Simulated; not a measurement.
**SiH− (triplet): correlated methods under varied settings at distance Si1–H2 = 4.164 Å**

What do other methods and options give for SiH− (triplet) at this geometry, and how long do they take?

Computed with an electronic-structure code, Gaussian basis. Level: the settings change from run to run.

13 further runs of the same task are left out: 1 for a known fault of the program, 8 that didn't finish, 4 set aside as unsound or not needed. Runs told in other sessions of the task aren't counted.

**1. What is computed**

The geometry derives from a PBE0/def2-TZVPD stationary point (not a proven minimum). One bond is set to the value named and the two fragments are kept rigid.

2 atoms, charge -1, spin multiplicity 3.

Atoms are counted from 1 here; the program's logs count them from 0.

No contacts short enough for the rule that draws bonds.

Coordinates:

```xyz
2

Si    0.0000    0.0000    0.0000
H     0.0000    0.0000    4.1640
```

**2. CASSCF(4,4)/aug-cc-pVDZ**

in.yaml reads:

```yaml
crystal:
  periodic: [false, false, false]
  atoms:
    - {symbol: Si, position_ang: [0.000000, 0.000000, 0.000000]}
    - {symbol: H, position_ang: [0.000000, 0.000000, 4.164000]}
basis:
  gaussian: {orbitals: aug-cc-pVDZ}
total_charge: -1
magnetization: {spin_polarized: false, initial_magnetization: 2}
correlation: {active_space: {window: {electrons: 4, orbitals: 4}}}
accuracy: high
```

Command:

```bash
> dft run in.yaml --threads 1 --pin off --events-out ev --progress --plain --max-ram 2393MiB
```

The log of the run:

```text
Functional definition: HF
  name "HF"
  cite "Fock, Z. Phys. 61, 126 (1930) doi:10.1007/BF01340294"
  parent pbe
  exchange = exact_x
  correlation = 0
601 factors; integrals over basis functions are off by at most 3.1e-9 eV
mean field evaluation 1: about -7869.4216 eV, gradient 1.4e1 eV
mean field evaluation 2: about -7869.4418 eV, gradient 1.4e1 eV
mean field evaluation 4: about -7872.9418 eV, gradient 6.3e0 eV
mean field evaluation 8: about -7873.5292 eV, gradient 2.7e-1 eV
mean field evaluation 16: about -7872.7452 eV, gradient 1.9e0 eV
mean field evaluation 32: about -7873.1890 eV, gradient 1.2e-3 eV
mean field evaluation 64: about -7872.8001 eV, gradient 1.4e-1 eV
mean field evaluation 96: about -7873.1890 eV, gradient 2.3e-7 eV
mean field evaluation 128: about -7872.9604 eV, gradient 6.3e0 eV
mean field -7873.53073438 eV, -289.3469176176 hartree, gradient 3.8e-8 eV, S^2 2.000000; 12 other end points of the search recorded, 0 dependent functions left out
reference -7873.53073438 eV, -289.3469176176 hartree; 9, 7 occupied and 27, 29 virtual orbitals, 601 factors
state -7874.55490034 eV, -289.3845550226 hartree
Total energy: -7874.55490034 eV, -289.3845550226 hartree
```

It took 1.6 s on 1 thread of Arm Neoverse V1, shared host.

From the report: 36 determinants; active occupations 1.29, 1.00, 1.00, 0.71.

**3. CASSCF(4,3)/aug-cc-pVDZ**

in.yaml: that of step 2 with these lines changed.

```diff
@@ -9,3 +9,2 @@
 magnetization: {spin_polarized: false, initial_magnetization: 2}
-correlation: {active_space: {window: {electrons: 4, orbitals: 4}}}
-accuracy: high
+correlation: {active_space: {window: {electrons: 4, orbitals: 3}}}
```

Launched as before.

The log of the run:

```text
Functional definition: HF
  name "HF"
  cite "Fock, Z. Phys. 61, 126 (1930) doi:10.1007/BF01340294"
  parent pbe
  exchange = exact_x
  correlation = 0
363 factors; integrals over basis functions are off by at most 8.3e-4 eV
mean field evaluation 1: about -7869.4305 eV, gradient 1.4e1 eV
mean field evaluation 2: about -7869.4302 eV, gradient 1.4e1 eV
mean field evaluation 4: about -7872.9599 eV, gradient 6.3e0 eV
mean field evaluation 8: about -7873.5291 eV, gradient 2.7e-1 eV
mean field evaluation 16: about -7872.7981 eV, gradient 7.6e-2 eV
mean field evaluation 32: about -7873.1887 eV, gradient 1.4e-1 eV
mean field evaluation 64: about -7872.7997 eV, gradient 9.0e-2 eV
mean field evaluation 96: about -7873.1890 eV, gradient 1.2e-3 eV
mean field evaluation 128: about -7873.1890 eV, gradient 7.5e-3 eV
mean field -7873.53073234 eV, -289.3469175427 hartree, gradient 5.2e-6 eV, S^2 2.000000; 13 other end points of the search recorded, 0 dependent functions left out
reference -7873.53073234 eV, -289.3469175427 hartree; 9, 7 occupied and 27, 29 virtual orbitals, 363 factors
state -7873.53073234 eV, -289.3469175427 hartree
Total energy: -7873.53073234 eV, -289.3469175427 hartree
```

Run time: 1.2 s. Hardware: 1 thread of Arm Neoverse V1, shared host.

From the report: 9 determinants; active occupations 2.00, 1.00, 1.00. With so small a space the active step adds no correlation: the energy is the mean field's.

**4. CASSCF(4,6)/6-31++G****

in.yaml reads:

```yaml
crystal:
  periodic: [false, false, false]
  atoms:
    - {symbol: Si, position_ang: [0.000000, 0.000000, 0.000000]}
    - {symbol: H, position_ang: [0.000000, 0.000000, 4.164000]}
basis:
  gaussian: {orbitals: "6-31++G**"}
total_charge: -1
magnetization: {spin_polarized: false, initial_magnetization: 2}
correlation: {active_space: {window: {electrons: 4, orbitals: 6}, states: [{multiplicity: 3, weights: [1, 1, 1, 1]}]}}
```

The command is unchanged.

The log of the run:

```text
Functional definition: HF
  name "HF"
  cite "Fock, Z. Phys. 61, 126 (1930) doi:10.1007/BF01340294"
  parent pbe
  exchange = exact_x
  correlation = 0
393 factors; integrals over basis functions are off by at most 2.0e-7 eV
mean field evaluation 1: about -7869.5970 eV, gradient 1.4e1 eV
mean field evaluation 2: about -7869.6298 eV, gradient 1.4e1 eV
mean field evaluation 4: about -7872.3809 eV, gradient 6.7e0 eV
mean field evaluation 8: about -7873.0036 eV, gradient 2.9e-1 eV
mean field evaluation 16: about -7873.0307 eV, gradient 2.4e-6 eV
mean field evaluation 32: about -7872.6845 eV, gradient 1.2e-1 eV
mean field evaluation 64: about -7872.2343 eV, gradient 1.7e0 eV
mean field evaluation 96: about -7872.6847 eV, gradient 2.9e-4 eV
mean field -7873.03066070 eV, -289.3285402489 hartree, gradient 2.4e-6 eV, S^2 2.000000; 11 other end points of the search recorded, 0 dependent functions left out
reference -7873.03066070 eV, -289.3285402489 hartree; 9, 7 occupied and 20, 22 virtual orbitals, 393 factors
state -7873.99890898 eV, -289.3641227168 hartree
state -7873.29437460 eV, -289.3382315559 hartree
state -7873.28387311 eV, -289.3378456333 hartree
state -7873.14329835 eV, -289.3326796062 hartree
Total energy: -7873.43011376 eV, -289.3432198780 hartree
```

It took 2.2 s on 1 thread of Arm Neoverse V1, shared host.

From the report: 225 determinants; active occupations (of the averaged states) 1.63, 0.76, 0.75, 0.75, 0.10, 0.01.

**5. CASSCF(2,3)/cc-pVDZ**

in.yaml reads:

```yaml
crystal:
  periodic: [false, false, false]
  atoms:
    - {symbol: Si, position_ang: [0.000000, 0.000000, 0.000000]}
    - {symbol: H, position_ang: [0.000000, 0.000000, 4.164000]}
basis:
  gaussian: {orbitals: cc-pVDZ}
total_charge: -1
magnetization: {spin_polarized: false, initial_magnetization: 2}
correlation: {active_space: {window: {electrons: 2, orbitals: 3}, states: [{multiplicity: 3, weights: [0.5, 1, 1]}]}}
scf: {lower_state_search: light}
```

Launched as before.

The log of the run:

```text
Functional definition: HF
  name "HF"
  cite "Fock, Z. Phys. 61, 126 (1930) doi:10.1007/BF01340294"
  parent pbe
  exchange = exact_x
  correlation = 0
374 factors; integrals over basis functions are off by at most 7.2e-8 eV
mean field evaluation 1: about -7871.3225 eV, gradient 1.1e1 eV
mean field evaluation 2: about -7871.3241 eV, gradient 1.1e1 eV
mean field evaluation 4: about -7872.1273 eV, gradient 7.4e0 eV
mean field evaluation 8: about -7872.6696 eV, gradient 2.0e0 eV
mean field evaluation 16: about -7872.7355 eV, gradient 2.0e-6 eV
mean field evaluation 32: about -7872.0505 eV, gradient 6.9e-1 eV
mean field evaluation 64: about -7872.0587 eV, gradient 1.4e-1 eV
mean field evaluation 96: about -7872.0686 eV, gradient 1.1e-2 eV
mean field evaluation 128: about -7872.0513 eV, gradient 3.1e-5 eV
mean field -7872.73552150 eV, -289.3176940832 hartree, gradient 2.0e-6 eV, S^2 2.000000; 14 other end points of the search recorded, 0 dependent functions left out
reference -7872.73552150 eV, -289.3176940832 hartree; 9, 7 occupied and 14, 16 virtual orbitals, 374 factors
state -7872.72325548 eV, -289.3172433155 hartree
state -7872.21605250 eV, -289.2986039496 hartree
state -7872.21605250 eV, -289.2986039496 hartree
Total energy: -7872.31749309 eV, -289.3023318228 hartree
```

It took 0.51 s on 1 thread of Arm Neoverse V1, shared host.

From the report: 9 determinants; active occupations (of the averaged states) 0.80, 0.60, 0.60.

**6. CCSDT(Q)/B on ROHF/6-31++G****

in.yaml reads:

```yaml
crystal:
  periodic: [false, false, false]
  atoms:
    - {symbol: Si, position_ang: [0.000000, 0.000000, 0.000000]}
    - {symbol: H, position_ang: [0.000000, 0.000000, 4.164000]}
basis:
  gaussian: {orbitals: "6-31++G**"}
total_charge: -1
magnetization: {spin_polarized: false, initial_magnetization: 2}
correlation: {method: ccsdt_q_b, electrons: valence}
output: {forces: true}
```

Same command.

The log of the run:

```text
Functional definition: HF
  name "HF"
  cite "Fock, Z. Phys. 61, 126 (1930) doi:10.1007/BF01340294"
  parent pbe
  exchange = exact_x
  correlation = 0
393 factors; integrals over basis functions are off by at most 2.0e-7 eV
mean field evaluation 1: about -7869.5970 eV, gradient 1.4e1 eV
mean field evaluation 2: about -7869.6298 eV, gradient 1.4e1 eV
mean field evaluation 4: about -7872.3809 eV, gradient 6.7e0 eV
mean field evaluation 8: about -7873.0036 eV, gradient 2.9e-1 eV
mean field evaluation 16: about -7873.0307 eV, gradient 2.4e-6 eV
mean field evaluation 32: about -7872.2611 eV, gradient 2.3e-6 eV
mean field evaluation 64: about -7872.9994 eV, gradient 1.6e0 eV
mean field evaluation 96: about -7872.2617 eV, gradient 3.4e-1 eV
mean field evaluation 128: about -7872.6840 eV, gradient 1.2e-1 eV
mean field evaluation 160: about -7868.8600 eV, gradient 1.9e0 eV
mean field evaluation 192: about -7869.5378 eV, gradient 1.0e-3 eV
mean field evaluation 224: about -7866.3193 eV, gradient 1.6e0 eV
mean field evaluation 256: about -7872.2298 eV, gradient 5.6e-3 eV
mean field evaluation 288: about -7872.2608 eV, gradient 1.4e-1 eV
mean field evaluation 320: about -7872.6190 eV, gradient 1.0e0 eV
mean field evaluation 352: about -7869.5996 eV, gradient 1.2e0 eV
mean field evaluation 384: about -7869.4906 eV, gradient 8.8e-1 eV
mean field evaluation 416: about -7868.5391 eV, gradient 1.2e-2 eV
mean field evaluation 448: about -7868.4019 eV, gradient 4.3e0 eV
mean field evaluation 480: about -7868.6376 eV, gradient 1.9e-1 eV
mean field evaluation 512: about -7868.4481 eV, gradient 3.9e0 eV
mean field evaluation 544: about -7873.0307 eV, gradient 1.5e-2 eV
mean field evaluation 576: about -7872.6847 eV, gradient 2.1e-3 eV
mean field evaluation 608: about -7872.2619 eV, gradient 3.4e-1 eV
mean field evaluation 640: about -7869.5915 eV, gradient 9.7e-1 eV
mean field -7873.03066070 eV, -289.3285402489 hartree, gradient 2.4e-6 eV, S^2 2.000000; 13 other end points of the search recorded, 0 dependent functions left out
mean field evaluation 672: about -7873.0998 eV, gradient 9.0e-3 eV
mean field evaluation 704: about -7873.3384 eV, gradient 1.2e-3 eV
mean field evaluation 736: about -7873.3384 eV, gradient 1.3e-4 eV
mean field evaluation 768: about -7872.4190 eV, gradient 4.4e0 eV
mean field evaluation 800: about -7873.2377 eV, gradient 8.6e-5 eV
mean field evaluation 832: about -7872.7788 eV, gradient 9.6e-2 eV
mean field evaluation 864: about -7874.0104 eV, gradient 8.6e-2 eV
determinant -7873.03066070 eV, -289.3285402489 hartree, with singles and doubles -7875.57955531 eV, -289.4222103981 hartree
determinant -7872.68465376 eV, -289.3158247285 hartree, with singles and doubles -7875.03826693 eV, -289.4023184169 hartree
determinant -7872.26464805 eV, -289.3003898032 hartree, with singles and doubles -7874.78205164 eV, -289.3929026790 hartree
determinant -7872.26111070 eV, -289.3002598081 hartree, with singles and doubles -7874.32987608 eV, -289.3762855333 hartree
determinant -7872.22983865 eV, -289.2991105815 hartree, with singles and doubles -7874.29908320 eV, -289.3751539161 hartree
determinant -7869.53781611 eV, -289.2001805776 hartree, with singles and doubles -7871.73294266 eV, -289.2808499906 hartree
determinant -7873.03066070 eV, -289.3285402489 hartree, with singles and doubles -7875.69750178 eV, -289.4265448509 hartree
determinant -7872.68465376 eV, -289.3158247285 hartree, with singles and doubles -7875.04159048 eV, -289.4024405551 hartree
mean field evaluation 896: about -7873.0307 eV, gradient 1.9e-6 eV
determinant -7870.58913890 eV, -289.2388159775 hartree, with singles and doubles -7875.54762426 eV, -289.4210369536 hartree
determinant -7870.58913890 eV, -289.2388159775 hartree, with singles and doubles -7875.72300247 eV, -289.4274819841 hartree
unrestricted determinant -7874.01325262 eV, -289.3646498359 hartree, S^2 2.9710
5 core orbitals not correlated: weight in the atoms' cores, before any rotation towards them, 1.000 or more for the frozen orbitals, at most 0.000 for the correlated occupied ones
reference -7873.03066070 eV, -289.3285402489 hartree; 4, 2 occupied and 20, 22 virtual orbitals, 393 factors
second order -1.64833078 eV of doubles, -0.04812389 eV of singles
cycle   1  -2.12292836 eV  change   -4.3e-1 eV  update   1.0e-1
cycle   2  -2.31892405 eV  change   -2.0e-1 eV  update   6.6e-2
cycle   3  -2.48125530 eV  change   -1.6e-1 eV  update   6.6e-2
cycle   4  -2.54964683 eV  change   -6.8e-2 eV  update   5.1e-2
cycle   5  -2.62732342 eV  change   -7.8e-2 eV  update   4.7e-2
cycle   6  -2.79941883 eV  change   -1.7e-1 eV  update   4.0e-2
cycle   7  -2.69713765 eV  change    1.0e-1 eV  update   4.4e-2
cycle   8  -2.79480019 eV  change   -9.8e-2 eV  update   5.8e-2
cycle   9  -2.79469928 eV  change    1.0e-4 eV  update   3.0e-2
cycle  10  -2.82094457 eV  change   -2.6e-2 eV  update   2.9e-2
cycle  11  -2.82227657 eV  change   -1.3e-3 eV  update   8.9e-3
cycle  12  -2.83761669 eV  change   -1.5e-2 eV  update   6.2e-3
cycle  13  -2.83380987 eV  change    3.8e-3 eV  update   3.0e-3
cycle  14  -2.83459531 eV  change   -7.9e-4 eV  update   2.0e-3
cycle  15  -2.83696455 eV  change   -2.4e-3 eV  update   1.7e-3
cycle  16  -2.83648713 eV  change    4.8e-4 eV  update   1.5e-3
cycle  17  -2.83689194 eV  change   -4.0e-4 eV  update   1.4e-3
cycle  18  -2.83727479 eV  change   -3.8e-4 eV  update   1.4e-3
cycle  19  -2.83809465 eV  change   -8.2e-4 eV  update   1.0e-3
cycle  20  -2.83886650 eV  change   -7.7e-4 eV  update   6.3e-4
cycle  21  -2.83854069 eV  change    3.3e-4 eV  update   4.0e-4
cycle  22  -2.83859924 eV  change   -5.9e-5 eV  update   2.3e-4
cycle  23  -2.83840645 eV  change    1.9e-4 eV  update   1.6e-4
cycle  24  -2.83833044 eV  change    7.6e-5 eV  update   8.8e-5
cycle  25  -2.83837955 eV  change   -4.9e-5 eV  update   5.7e-5
cycle  26  -2.83845309 eV  change   -7.4e-5 eV  update   3.5e-5
cycle  27  -2.83846569 eV  change   -1.3e-5 eV  update   1.8e-5
cycle  28  -2.83847136 eV  change   -5.7e-6 eV  update   1.1e-5
cycle  29  -2.83847193 eV  change   -5.7e-7 eV  update   7.0e-6
cycle  30  -2.83847326 eV  change   -1.3e-6 eV  update   4.8e-6
cycle  31  -2.83847332 eV  change   -6.6e-8 eV  update   2.5e-6
cycle  32  -2.83847407 eV  change   -7.5e-7 eV  update   1.5e-6
cycle  33  -2.83847405 eV  change    2.0e-8 eV  update   1.1e-6
cycle  34  -2.83847388 eV  change    1.7e-7 eV  update   7.0e-7
cycle  35  -2.83847333 eV  change    5.5e-7 eV  update   5.5e-7
cycle  36  -2.83847319 eV  change    1.4e-7 eV  update   4.2e-7
cycle  37  -2.83847324 eV  change   -4.4e-8 eV  update   3.4e-7
cycle  38  -2.83847323 eV  change    5.9e-9 eV  update   2.5e-7
cycle  39  -2.83847325 eV  change   -1.6e-8 eV  update   1.8e-7
cycle  40  -2.83847332 eV  change   -7.3e-8 eV  update   1.5e-7
perturbative correction -0.01955457 eV, -0.0007186173 hartree
the calculation of the forces begins
Total energy: -7875.88868859 eV, -289.4335708367 hartree
Atom 0 at     0.000000     0.000000     0.000000 Å, force     0.000000    -0.000000     0.205063 eV/Å
Atom 1 at     0.000000     0.000000     4.164000 Å, force     0.000000    -0.000000    -0.205063 eV/Å
Dipole moment:    -0.000000     0.000000    -0.623898 e Å
```

It took 18 s on 1 thread of Arm Neoverse V1, shared host.

From the report: correlation -2.8580 eV; T1 0.252; largest double amplitude 0.28.

**7. All runs side by side**


```
                                         level  correlated  functions  energy (eV)  from FCI (meV)    time
                       CASSCF(4,4)/aug-cc-pVDZ                     36   -7874.5549          2421.2   1.6 s
                       CASSCF(4,3)/aug-cc-pVDZ                     36   -7873.5307          3445.4   1.2 s
CASSCF(4,6)/6-31++G** (mean of several states)                     29   -7873.4301                   2.2 s
  CASSCF(2,3)/cc-pVDZ (mean of several states)                     23   -7872.3175                  0.51 s
                  CCSDT(Q)/B on ROHF/6-31++G**     valence         29   -7875.8887                    18 s
```

**8. Outcome**

```
quantity                                                 value
    runs                                                     5
quickest  CASSCF(2,3)/cc-pVDZ (mean of several states), 0.51 s
 slowest                    CCSDT(Q)/B on ROHF/6-31++G**, 18 s
```

What this shows: Total energies in different bases, with other cores or another treatment of relativity can't be set against each other. CCSDT(Q)/B on ROHF/6-31++G** took 34 times as long as CASSCF(2,3)/cc-pVDZ (mean of several states); the jobs differ in more than the method. Hartree-Fock, CASSCF and CASCI lack dynamic correlation by design.
